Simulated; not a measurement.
Consider the following.

PtS₂:
Space group P-3m1 (No. 164); a = 3.562 Å, b = 3.562 Å, c = 4.528 Å, α = 90.00°, β = 90.00°, γ = 120.00°

| atom | site | symmetry | x | y | z |
|---|---|---|---|---|---|
| Pt | 1a | -3m. | 0.0000 | 0.0000 | 0.0000 |
| S | 2d | 3m. | 0.3333 | 0.6667 | 0.2622 |

This is the LDA-relaxed structure.

### Question
All from the unnamed program at the LDA level (PAW), unless another level is named. Estimate the electronic character.

### Answer
no gap, with almost no states at the Fermi level (zero-gap or semimetallic).

### Question
Next, the formation energy from the elements (no fitted shifts)?

### Answer
-0.48 eV/atom.

The cell was relaxed with LDA under the symmetry of its start; phonons on a q-mesh show no instability. The run is not spin-polarised. A crystal of weakly bound layers computed without a dispersion correction: the cell and the soft elastic constants depend strongly on that. The measured gap is 0.70 eV (bulk, cited; temperature not stated; as given in Two-dimensional noble-metal chalcogenides and phosphochalcogenides, Angew. Chem. Int. Ed. (2020), anie201914886, PMC7463173), which this level misses. The references are the lowest solids computed at this level, not always the standard phases. Spin–orbit coupling is left out wherever it is not named.

Potentials: the later of the program's two PAW sets.
